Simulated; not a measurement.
# P, first-principles data

P:
Space group Cmce (No. 64); a = 3.3181 Å, b = 10.3029 Å, c = 4.1931 Å, α = β = γ = 90.00°

| atom | site | symmetry | x | y | z |
|---|---|---|---|---|---|
| P | 8f | m.. | 0.0000 | 0.3948 | 0.4272 |
(The calculation used a cell of 4 atoms; values per cell refer to that cell.)

Space group Cmce (No. 64), black phosphorus; conventional cell a = 3.3181 Å, b = 10.3029 Å, c = 4.1931 Å, α = β = γ = 90.00°.

Method: PBEsol (plane waves, PAW). Structure relaxed to zero pressure with the same functional. Other levels are named where they apply.

Cell and energy:

```yaml
volume_per_atom: 17.92 Å³
density: 2.87 g/cm³
```

Electronic structure:

```yaml
electronic_character: no gap, with almost no states at the Fermi level (zero-gap or semimetallic)
Density of states at the Fermi level: 0.02 states/eV per atom (mean over ±0.08 eV)
```

Measured values beside these (the calculation is for a static lattice, so differences also hold thermal and zero-point effects unless the basis says static lattice):

| quantity | measured | PBEsol | basis and source |
|---|---|---|---|
| gap (eV) | 0.35 | 0.00 | temperature not stated; as given in arXiv:1807.05623 |
| V (Å³/atom) | 18.97 | 17.92 | temperature not stated; as given in S. Appalakondaiah, G. Vaitheeswaran, S. Lebègue et al., Physical Review B (2012), arXiv:1211.3512 |

The PBEsol relaxation kept the symmetry of its start. A crystal of weakly bound layers computed without a dispersion correction: the cell and the soft elastic constants depend strongly on that.

Potentials: the earlier of the program's two PAW sets. The files were generated under PBE; for other functionals the program regenerates the frozen cores, and for LDA and PBEsol the local potential too.
